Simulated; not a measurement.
Data sheet: CsCl (DFT)

CsCl:
```xyz
2
Lattice="4.0686 0.0000 0.0000 0.0000 4.0686 0.0000 0.0000 0.0000 4.0686" Properties=species:S:1:pos:R:3 pbc="T T T"
Cs     0.0000     0.0000     0.0000
Cl     2.0343     2.0343     2.0343
```

Space group Pm-3m (No. 221), CsCl type; conventional cell a = 4.0686 Å, b = 4.0686 Å, c = 4.0686 Å, α = 90.00°, β = 90.00°, γ = 90.00°.

Method: DFT-PBEsol with PAW potentials. The cell and atoms are relaxed at this level. Other levels are named where they apply.

### Cell and energy

- Volume per atom = 33.67 Å³
- Density = 4.15 g/cm³
- Formation energy from the elements (no fitted shifts) = -1.96 eV/atom

### Electronic structure

* **Band gap**: 5.23 eV (direct)
* **Valence-band maximum**: at Γ
* **Conduction-band minimum**: at Γ
* **Electron effective mass, band 1 of 2 at the edge**: 1.3 along [100], 0.77 along [110], 0.55 along [111] (mₑ)
* **Electron effective mass, band 2 of 2 at the edge**: 0.35 along [100], 0.43 along [110], 0.55 along [111] (mₑ)
* **Electron effective mass with spin–orbit coupling, band 1 of 2 at the edge**: 1.3 along [100], 0.77 along [110], 0.56 along [111] (mₑ)
* **Electron effective mass with spin–orbit coupling, band 2 of 2 at the edge**: 0.35 along [100], 0.43 along [110], 0.54 along [111] (mₑ)
* **Hole effective mass, band 1 of 3 at the edge**: 3.5 along [100], 3.5 along [110], 2.9 along [111] (mₑ)
* **Hole effective mass, band 2 of 3 at the edge**: 3.5 along [100], 2.7 along [110], 2.9 along [111] (mₑ)
* **Hole effective mass, band 3 of 3 at the edge**: 0.54 along [100], 0.57 along [110], 0.58 along [111] (mₑ)
* **Hole effective mass with spin–orbit coupling, band 1 of 2 at the edge**: 3.1 along [100], 3.0 along [110], 3.0 along [111] (mₑ)
* **Hole effective mass with spin–orbit coupling, band 2 of 2 at the edge**: 0.72 along [100], 0.72 along [110], 0.73 along [111] (mₑ)
* **HSE06 gap on the PBEsol cell**: 6.64 eV
* **Gap with spin–orbit coupling**: 5.15 eV

### Mechanics

* **Bulk modulus (Birch–Murnaghan fit)**: 18.5 GPa
* **Pressure derivative B′**: 5.3

Measured values beside these (the calculation is for a static lattice, so differences also hold thermal and zero-point effects unless the basis says static lattice):

| quantity | measured | PBEsol | basis and source |
|---|---|---|---|
| B₀ (GPa) | 18.2 | 18.5 | room temperature; as given in arXiv:1605.08080 |
| ΔH_f (eV/atom) | -2.29 | -1.96 | room temperature; 298 K; as given in McBride, Gordon, Reno, NASA TM-4513 (1993) |

The cell was relaxed with PBEsol under the symmetry of its start. The references are the lowest solids computed at this level, not always the standard phases (solids in place of the gases). Scalar-relativistic: spin–orbit coupling is off unless named, which matters more the heavier the elements.

Potentials: the earlier of the program's two PAW sets. The files were generated under PBE; for other functionals the program regenerates the frozen cores, and for LDA and PBEsol the local potential too.
